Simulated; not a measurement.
According to the unnamed program at the LDA level (PAW), TiRh in the L1₀ or tetragonal B2 structure (P4/mmm) relaxes to a = 2.900 Å, c = 3.342 Å. Against the elements it lies at -0.75 eV/atom, with no fitted shifts.

Electronic character: metallic (no gap).

An equation-of-state fit gives a bulk modulus of 224 GPa. The relaxed-ion elastic constants in GPa are C11 = 314, C12 = 158, C13 = 195, C33 = 298, C44 = 60.4, C66 = 51.9. The elastic constants imply a Debye temperature near 358 K. The highest mode at Γ lies at 202 cm^-1.

Measured, for comparison: ΔH_f (eV/atom) -0.77 [room temperature; 298 K; as given in Amanda Wang, Ryan Kingsbury, Matthew McDermott et al., Scientific Reports (2021), doi:10.1038/s41598-021-94550-5] against -0.75. The calculation is for a static lattice.

The workflow started from a Materials Project entry (that database holds measured and hypothetical structures alike); the Crystallography Open Database files this formula in space group No. 123, but the cells were not matched. Its standing as an ambient phase is unchecked. The cell was relaxed with LDA under the symmetry of its start; of distortions, only those at the zone centre were tested. No spin polarisation was allowed. As this level gives no gap, shear constants depend on the k-mesh and smearing (Fermi–Dirac, 0.1 eV here). As this level gives no gap, phonon frequencies hold no LO–TO term and depend on the k-mesh and smearing (Fermi–Dirac, 0.1 eV here). Axis ratios of metals converge slowly with the k-mesh, so a and c are less sure than the volume. On the denser mesh and wider smearing of the elastic run this cell carries a stress of 0.5 GPa. The references are the lowest solids computed at this level, not always the standard phases. Scalar-relativistic: spin–orbit coupling is off unless named, which matters more the heavier the elements.

Potentials: the later of the program's two PAW sets.
